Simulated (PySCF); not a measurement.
**HF (hydrogen fluoride) at revPBE/cc-pVTZ**

Aim: the energy change on altering one bond length of HF (hydrogen fluoride) at revPBE/cc-pVTZ, from 2 runs. 

The calculation is run with PySCF 2.14.0.

4 further runs of the same task are left out: 4 set aside as unsound or not needed.

**Measured values to compare with.**

From NIST CCCBDB, for the gas: dipole moment 1.82 D.

The results are compared with them further down.

### 1 The structure to begin with

HF: 2 atoms, total charge 0, spin state singlet. SMILES: `F`. The coordinates come from a PBE0-D4/def2-TZVP relaxation.

Bond lengths: F1–H2 0.920 Å.

### 2 The energy at revPBE/cc-pVTZ

start.xyz

```xyz
2
FH
F     -0.390000     0.144600    -0.196400
H      0.390000    -0.144600     0.196400
```

calc.py

```python
# F
from pyscf import gto, dft

mol = gto.Mole()
mol.atom = 'start.xyz'
mol.verbose = 3
mol.basis = 'cc-pvtz'
mol.max_memory = 1860
mol.charge = 0
mol.build()

myscf = dft.RKS(mol)
myscf.xc = 'revpbe'
myscf.conv_tol = 1e-10
myscf.grids.level = 5
myscf.kernel()
if not myscf.converged:
    myscf = myscf.newton().run(myscf.mo_coeff, myscf.mo_occ)

etot = myscf.e_tot
print(f'total energy: {etot:.8f} hartree')
```

On the command line:

```bash
$ OMP_NUM_THREADS=1 python calc.py
```

Output:

```text
converged SCF energy = -100.44759352677
total energy: -100.44759353 hartree
```

It took 1.9 s on 1 thread of Arm Neoverse V1, shared host; peak memory 0.23 GiB.

### 3 The distorted shape, same level

calc.py

```python
from pyscf import gto, dft

molecule = gto.M(
    atom='''
F       -0.507038       0.187994      -0.255339
H        0.390000      -0.144600       0.196400
''',
    max_memory=1860,
    spin=0,
    verbose=3,
    basis='cc-pvtz',
)

calc0 = dft.RKS(molecule)
calc0.xc = 'revpbe'
calc0.grids.level = 5
calc0.conv_tol = 1e-10
calc0.kernel()
if not calc0.converged:
    calc0 = calc0.newton().run(calc0.mo_coeff, calc0.mo_occ)

energy = calc0.e_tot
print('Final energy', energy)
```

On the command line:

```bash
$ OMP_NUM_THREADS=1 python calc.py
```

Output:

```text
converged SCF energy = -100.43517672999
Final energy -100.4351767299901
```

Run time: 1.9 s. Hardware: 1 thread of Arm Neoverse V1, shared host; peak memory 0.23 GiB.

### 4 What came out

At revPBE/cc-pVTZ:

```
                                                         quantity          value
                                        first shape: total energy  -100.44759 Eh
                                       first shape: dipole moment         1.76 D
                                         first shape: HOMO energy       -9.04 eV
                                         first shape: LUMO energy        0.19 eV
                                       first shape: HOMO–LUMO gap        9.23 eV
                                    distorted shape: total energy  -100.43518 Eh
                                   distorted shape: dipole moment         1.93 D
                                     distorted shape: HOMO energy       -8.75 eV
                                     distorted shape: LUMO energy       -0.99 eV
                                   distorted shape: HOMO–LUMO gap        7.76 eV
energy change with the F1–H2 bond stretched from 0.920 to 1.058 Å       0.338 eV
```

**Reading.** With the F1–H2 bond stretched from 0.920 to 1.058 Å the energy rises by 0.34 eV (7.8 kcal/mol). The first shape isn't relaxed at this level, so the change isn't measured from a minimum. The measured dipole moment is 1.82 D (NIST CCCBDB); the computed value is 0.06 D (3 %) too low.
